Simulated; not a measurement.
TiN (rock salt, Fm-3m), the unnamed program at the LDA level (PAW), all energies at zero smearing, with the estimated change up to a 700 eV cutoff added, with one set of potentials and settings (totals compare only within such a set). Cell of 2 atoms (1 N, 1 Ti): -2828.204 eV.

| element | reference phase | E (eV/atom) |
|---|---|---|
| N | P4_2/mnm, 4 atoms in the cell | -373.6497 |
| Ti | P6/mmm, 3 atoms in the cell | -2450.3259 |

Formation energy per atom, worked out: (-2828.204 − 1×(-373.6497) − 1×(-2450.3259))/2 = -2.114 eV/atom (-204 kJ per mol of atoms), at 0 K, without zero-point energy or fitted corrections.

Measured, for comparison: ΔH_f (eV/atom) -1.75 [room temperature; 298 K; sources disagree; as given in Rico Friedrich, Stefano Curtarolo, The Journal of Chemical Physics (2024), arXiv:2310.18187] against -2.11. The calculation is for a static lattice.

The LDA relaxation kept the symmetry of its start; of distortions, only those at the zone centre were tested. The run is not spin-polarised. The references are the lowest solids computed at this level, not always the standard phases (solids in place of the gases).

Potentials: the later of the program's two PAW sets.
